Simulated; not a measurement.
We consider PtS (P4₂/mmc, No. 131), described by r²SCAN (PAW).

Run with plane-wave cutoff 560 eV, 10×10×6 k mesh (along the axes of the cell as run), Fermi–Dirac smearing 0.01 eV, scalar-relativistic PAW data made under PBE.

Cell (measured lattice):

Space group P4₂/mmc (No. 131); a = 3.470 Å, b = 3.470 Å, c = 6.100 Å, α = 90.00°, β = 90.00°, γ = 90.00°

```
atom  site  symmetry       x       y       z
----  ----  --------  ------  ------  ------
Pt      2c      mmm.  0.0000  0.5000  0.0000
S       2e      -4m2  0.0000  0.0000  0.2500
```

Task: What does this level give for the band gap and direct gap at Γ?

Result: 
- band gap: 0.84 eV
- direct gap at Γ: 5.31 eV

Measured, for comparison: band gap 0.8 eV (room temperature, not corrected to a static lattice; as tabulated in Setten et al. (2017), arXiv:1709.07349).

Note: cell and atoms aren't relaxed at this level (pressure 2.4 GPa).

Spin–orbit coupling is not included.

Computed values are for the static lattice.

Cost on a shared machine: about 30 core-seconds (a rough figure).

The program is a code for electronic structure.
